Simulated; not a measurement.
# C4H8Cl2: one molecule under many settings, part 2 of 2

Gaussian basis; the settings change from run to run.

## Step 7: B3LYP5/ANO-RCC-VTZP

Set apart from the defaults: charge +1, multiplicity 2, restricted open-shell orbitals, atoms shaken by 0.03 Å, a point charge of 2.00 e beside it, high accuracy.

File in.yaml:

```yaml
crystal:
  periodic: [false, false, false]
  atoms:
    - {symbol: C, position_ang: [-1.466412, -1.169974, 0.373449]}
    - {symbol: C, position_ang: [-0.137127, -0.772777, 0.068273]}
    - {symbol: Cl, position_ang: [1.035123, -1.581527, 0.980427]}
    - {symbol: C, position_ang: [0.075413, 0.748110, 0.053098]}
    - {symbol: C, position_ang: [1.467474, 1.101426, -0.535174]}
    - {symbol: Cl, position_ang: [1.616701, 2.905658, -0.518903]}
    - {symbol: H, position_ang: [-1.637941, -2.258232, 0.416799]}
    - {symbol: H, position_ang: [-1.753434, -0.783014, 1.414666]}
    - {symbol: H, position_ang: [-2.200670, -0.726267, -0.236753]}
    - {symbol: H, position_ang: [0.016513, -1.190928, -1.025058]}
    - {symbol: H, position_ang: [-0.726981, 1.156003, -0.613791]}
    - {symbol: H, position_ang: [-0.072186, 1.083801, 1.085094]}
    - {symbol: H, position_ang: [2.295046, 0.749069, 0.125014]}
    - {symbol: H, position_ang: [1.618818, 0.829569, -1.463577]}
basis:
  gaussian: {orbitals: ANO-RCC-VTZP, point_charges: [{charge: 2.00, position_ang: [6.463, -0.128, -0.866]}]}
total_charge: 1
magnetization: {spin_polarized: false, initial_magnetization: 1}
hamiltonian: {xc: {name: B3LYP5}}
accuracy: high
output: {forces: true}
```

Launch:

```bash
$ dft run in.yaml --threads 2 --pin off --events-out ev --progress --plain --max-ram 32768MiB --backend cuda --devices 0, --max-vram 18GiB
```

Output, shortened:

```text
Functional definition: B3LYP5
  name "B3LYP5"
  cite "Stephens, Devlin, Chabalowski & Frisch, J. Phys. Chem. 98, 11623 (1994) doi:10.1021/j100096a001"
  cite "Becke, Phys. Rev. A 38, 3098 (1988) doi:10.1103/PhysRevA.38.3098"
  cite "Lee, Yang & Parr, Phys. Rev. B 37, 785 (1988) doi:10.1103/PhysRevB.37.785"
  cite "Vosko, Wilk & Nusair, Can. J. Phys. 58, 1200 (1980) doi:10.1139/p80-159"
[...]
5720 factors; integrals over basis functions are off by at most 3.7e-9 eV
[...]
mean field -29385.34758445 eV, -1079.8916056244 hartree, gradient 7.3e-8 eV, S^2 0.750000; 8 other end points of the search recorded, 0 dependent functions left out
[...]
reference -29385.34764019 eV, -1079.8916076730 hartree; 33, 32 occupied and 267, 268 virtual orbitals, 5720 factors
Total energy: -29385.34764019 eV, -1079.8916076730 hartree
Relativity: scalar
[...]
Atom 4 at     1.467474     1.101426    -0.535174 Å, force    -0.376416     1.729973     5.638298 eV/Å
Atom 5 at     1.616701     2.905658    -0.518903 Å, force    -0.199691    -0.140820     0.031922 eV/Å
Atom 6 at    -1.637941    -2.258232     0.416799 Å, force     0.134679     0.250224     0.074776 eV/Å
Atom 7 at    -1.753434    -0.783014     1.414666 Å, force     0.171948    -0.617881    -0.743289 eV/Å
Atom 8 at    -2.200670    -0.726267    -0.236753 Å, force    -0.750985     0.532519    -1.118120 eV/Å
Atom 9 at     0.016513    -1.190928    -1.025058 Å, force     0.274625     0.896747     1.073100 eV/Å
Atom 10 at    -0.726981     1.156003    -0.613791 Å, force     0.646858    -0.150157     0.685897 eV/Å
Atom 11 at    -0.072186     1.083801     1.085094 Å, force     0.098973     0.218474    -0.252295 eV/Å
Atom 12 at     2.295046     0.749069     0.125014 Å, force    -0.735914     0.110915    -0.376793 eV/Å
Atom 13 at     1.618818     0.829569    -1.463577 Å, force     0.362692    -1.524633    -4.699505 eV/Å
Dipole moment:    -0.987720    -0.468639    -0.044621 e Å
```

Wall time 76 s (1 × H100 (card shared with other runs) with 2 threads of AMD EPYC 7R13, shared host); peak host memory 2 GiB.

Largest force 5.910 eV/Å.

## Step 8: PBEsol/def2-mTZVP

Set apart from the defaults: D3(BJ) dispersion.

File in.yaml:

```yaml
crystal:
  periodic: [false, false, false]
  atoms:
    - {symbol: C, position_ang: [-1.529313, -1.176822, 0.422253]}
    - {symbol: C, position_ang: [-0.137211, -0.785768, -0.013674]}
    - {symbol: Cl, position_ang: [1.067012, -1.603050, 1.051853]}
    - {symbol: C, position_ang: [0.080692, 0.714442, 0.011216]}
    - {symbol: C, position_ang: [1.434613, 1.132109, -0.512712]}
    - {symbol: Cl, position_ang: [1.584820, 2.908272, -0.536207]}
    - {symbol: H, position_ang: [-1.654871, -2.259547, 0.405814]}
    - {symbol: H, position_ang: [-1.730020, -0.820631, 1.434537]}
    - {symbol: H, position_ang: [-2.264663, -0.731301, -0.253576]}
    - {symbol: H, position_ang: [0.072190, -1.179698, -1.010776]}
    - {symbol: H, position_ang: [-0.699529, 1.173063, -0.605461]}
    - {symbol: H, position_ang: [-0.054434, 1.086452, 1.030444]}
    - {symbol: H, position_ang: [2.239963, 0.752393, 0.112639]}
    - {symbol: H, position_ang: [1.590761, 0.790076, -1.536361]}
basis:
  gaussian: {orbitals: def2-mTZVP}
hamiltonian: {xc: {name: PBEsol}, dispersion: d3bj}
```

Launch:

```bash
$ dft run in.yaml --threads 2 --pin off --events-out ev --progress --plain --max-ram 32768MiB --backend cpu
```

Output:

```text
Functional definition: PBEsol
  name "PBEsol"
  cite "Perdew et al., Phys. Rev. Lett. 100, 136406 (2008) doi:10.1103/PhysRevLett.100.136406"
  cite "Perdew, Burke & Ernzerhof, Phys. Rev. Lett. 77, 3865 (1996) doi:10.1103/PhysRevLett.77.3865"
  parent pbesol
  exchange = pbesol_x
  correlation = pbesol_c
1546 factors; their error is unknown
mean field evaluation 1: about -29236.5807 eV, gradient 8.5e1 eV
mean field evaluation 2: about -29199.0542 eV, gradient 1.4e2 eV
mean field evaluation 4: about -29253.4095 eV, gradient 1.3e1 eV
mean field evaluation 8: about -29253.7582 eV, gradient 2.5e-1 eV
mean field evaluation 16: about -29253.6703 eV, gradient 1.0e-3 eV
mean field -29253.67032761 eV, -1075.0525556898 hartree, gradient 5.7e-5 eV, S^2 0.000000; 0 other end points of the search recorded, 0 dependent functions left out
reference -29253.67037320 eV, -1075.0525573652 hartree; 33, 33 occupied and 111, 111 virtual orbitals, 1546 factors
Total energy: -29253.81360273 eV, -1075.0578209533 hartree
```

Run time: 2 s. Hardware: 2 threads of AMD EPYC 7R13, shared host.

## Step 9: r2SCAN50/def2-mTZVPP

Options: atoms shaken by 0.15 Å, finite nuclei, D3(BJ) with three-body dispersion.

File in.yaml:

```yaml
crystal:
  periodic: [false, false, false]
  atoms:
    - {symbol: C, position_ang: [-1.174894, -0.985532, 0.365388]}
    - {symbol: C, position_ang: [-0.546171, -0.714468, -0.034879]}
    - {symbol: Cl, position_ang: [1.024803, -1.507933, 1.094730]}
    - {symbol: C, position_ang: [0.131391, 0.768701, 0.214202]}
    - {symbol: C, position_ang: [1.503336, 1.194067, -0.713822]}
    - {symbol: Cl, position_ang: [1.571576, 2.923544, -0.415163]}
    - {symbol: H, position_ang: [-1.630390, -2.165573, 0.184073]}
    - {symbol: H, position_ang: [-1.845400, -0.643384, 1.427771]}
    - {symbol: H, position_ang: [-2.169059, -0.949650, -0.073062]}
    - {symbol: H, position_ang: [0.225889, -1.267812, -1.225957]}
    - {symbol: H, position_ang: [-0.583217, 1.235070, -0.615925]}
    - {symbol: H, position_ang: [-0.080255, 1.194522, 1.076898]}
    - {symbol: H, position_ang: [2.165493, 0.787466, 0.182534]}
    - {symbol: H, position_ang: [1.471960, 0.898833, -1.546747]}
basis:
  gaussian: {orbitals: def2-mTZVPP, nuclear_model: gaussian}
hamiltonian: {xc: {name: r2SCAN50}, dispersion: d3bjatm}
```

Same command.

Output, shortened:

```text
Functional definition: r2SCAN50
  name "r2SCAN50"
  cite "Bursch, Neugebauer, Ehlert & Grimme, J. Chem. Phys. 156, 134105 (2022) doi:10.1063/5.0086040"
  cite "Furness, Kaplan, Ning, Perdew & Sun, J. Phys. Chem. Lett. 11, 8208 (2020) doi:10.1021/acs.jpclett.0c02405"
  cite "Furness, Kaplan, Ning, Perdew & Sun, J. Phys. Chem. Lett. 11, 9248 (2020) doi:10.1021/acs.jpclett.0c03077"
  parent r2scan
[...]
1912 factors; their error is unknown
[...]
mean field -29280.91529329 eV, -1076.0537897112 hartree, gradient 5.1e-5 eV, S^2 0.000000; 0 other end points of the search recorded, 0 dependent functions left out
reference -29280.91529921 eV, -1076.0537899287 hartree; 33, 33 occupied and 137, 137 virtual orbitals, 1912 factors
Total energy: -29281.05643334 eV, -1076.0589765123 hartree
```

It took 6 s on 2 threads of AMD EPYC 7R13, shared host.

## Step 10: PBE0-DH/cc-pVTZ

Options: multiplicity 3.

File in.yaml:

```yaml
crystal:
  periodic: [false, false, false]
  atoms:
    - {symbol: C, position_ang: [-1.529313, -1.176822, 0.422253]}
    - {symbol: C, position_ang: [-0.137211, -0.785768, -0.013674]}
    - {symbol: Cl, position_ang: [1.067012, -1.603050, 1.051853]}
    - {symbol: C, position_ang: [0.080692, 0.714442, 0.011216]}
    - {symbol: C, position_ang: [1.434613, 1.132109, -0.512712]}
    - {symbol: Cl, position_ang: [1.584820, 2.908272, -0.536207]}
    - {symbol: H, position_ang: [-1.654871, -2.259547, 0.405814]}
    - {symbol: H, position_ang: [-1.730020, -0.820631, 1.434537]}
    - {symbol: H, position_ang: [-2.264663, -0.731301, -0.253576]}
    - {symbol: H, position_ang: [0.072190, -1.179698, -1.010776]}
    - {symbol: H, position_ang: [-0.699529, 1.173063, -0.605461]}
    - {symbol: H, position_ang: [-0.054434, 1.086452, 1.030444]}
    - {symbol: H, position_ang: [2.239963, 0.752393, 0.112639]}
    - {symbol: H, position_ang: [1.590761, 0.790076, -1.536361]}
basis:
  gaussian: {orbitals: cc-pVTZ}
magnetization: {spin_polarized: true, initial_magnetization: 2}
hamiltonian: {xc: {name: PBE0-DH}}
output: {forces: true}
```

Launch:

```bash
$ dft run in.yaml --threads 2 --pin off --events-out ev --progress --plain --max-ram 32768MiB --backend cuda --devices 0, --max-vram 18GiB
```

Output, shortened:

```text
Functional definition: PBE0-DH
  name "PBE0-DH"
  cite "Brémond & Adamo, J. Chem. Phys. 135, 024106 (2011) doi:10.1063/1.3604569"
  cite "Perdew, Burke & Ernzerhof, Phys. Rev. Lett. 77, 3865 (1996) doi:10.1103/PhysRevLett.77.3865"
[...]
1706 factors; integrals over basis functions are off by at most 9.2e-4 eV
[...]
mean field -29301.66235584 eV, -1076.8162301971 hartree, gradient 4.4e-6 eV, S^2 2.008733; 2 other end points of the search recorded, 0 dependent functions left out
14 core orbitals not correlated: weight in the atoms' cores, before any rotation towards them, 1.000 or more for the frozen orbitals, at most 0.000 for the correlated occupied ones
reference -29301.66237781 eV, -1076.8162310044 hartree; 20, 18 occupied and 266, 268 virtual orbitals, 1706 factors
second order -35.59319961 eV of doubles, -0.00000000 eV of singles
[...]
Atom 4 at     1.434613     1.132109    -0.512712 Å, force    -1.810430    -7.158074     0.006062 eV/Å
Atom 5 at     1.584820     2.908272    -0.536207 Å, force     0.826363     7.638614    -0.042061 eV/Å
Atom 6 at    -1.654871    -2.259547     0.405814 Å, force    -0.021489     0.131470     0.013100 eV/Å
Atom 7 at    -1.730020    -0.820631     1.434537 Å, force     0.024352    -0.049251    -0.124763 eV/Å
Atom 8 at    -2.264663    -0.731301    -0.253576 Å, force     0.103976    -0.045023     0.073669 eV/Å
Atom 9 at     0.072190    -1.179698    -1.010776 Å, force    -0.006426     0.110992     0.178655 eV/Å
Atom 10 at    -0.699529     1.173063    -0.605461 Å, force    -0.027224    -0.038445     0.010933 eV/Å
Atom 11 at    -0.054434     1.086452     1.030444 Å, force    -0.046069    -0.054270    -0.017047 eV/Å
Atom 12 at     2.239963     0.752393     0.112639 Å, force     0.431206    -0.071515     0.065534 eV/Å
Atom 13 at     1.590761     0.790076    -1.536361 Å, force     0.359993    -0.084336    -0.092166 eV/Å
Dipole moment:    -0.271276     0.100315    -0.227886 e Å
```

Run time: 11 s. Hardware: 1 × H100 (card shared with other runs) with 2 threads of AMD EPYC 7R13, shared host; peak host memory 1.8 GiB.

Largest force 7.683 eV/Å, dipole 1.77 D, ⟨S²⟩ 2.009.

## Step 11: The runs in one table

```
               level  charge  multiplicity              geometry  functions  energy (eV)   time
 r2SCAN0/aug-cc-pVDZ       0             1               relaxed        218   -29320.495   10 s
      r2SCAN/cc-pVTZ       1             2               relaxed        300   -29312.814   21 s
PBE-QIDH/aug-cc-pVTZ       0             1                shaken        468   -29308.613   27 s
    B3LYP5/def2-TZVP       1             2               relaxed        246   -29310.868   61 s
   rPW86-PBE/cc-pVTZ       0             1               relaxed        300   -29357.899  3.4 s
 B3LYP5/ANO-RCC-VTZP       1             2  shaken, point charge        300   -29385.348   76 s
   PBEsol/def2-mTZVP       0             1               relaxed        144   -29253.814    2 s
r2SCAN50/def2-mTZVPP       0             1                shaken        170   -29281.056    6 s
     PBE0-DH/cc-pVTZ       0             3               relaxed        300   -29306.112   11 s
```

## Step 12: Results

This closing draws on all 2 parts.

| quantity | value |
| --- | --- |
| runs | 9 |
| quickest | PBEsol/def2-mTZVP, 2 s |
| slowest | B3LYP5/ANO-RCC-VTZP, 76 s |
| spread of total energies, same state and geometry | 104.1 eV |

What this shows: B3LYP5/ANO-RCC-VTZP took 38 times as long as PBEsol/def2-mTZVP. The jobs differ in tasks and options as well as level. The totals spread over 104 eV; they can't be compared across methods or bases.
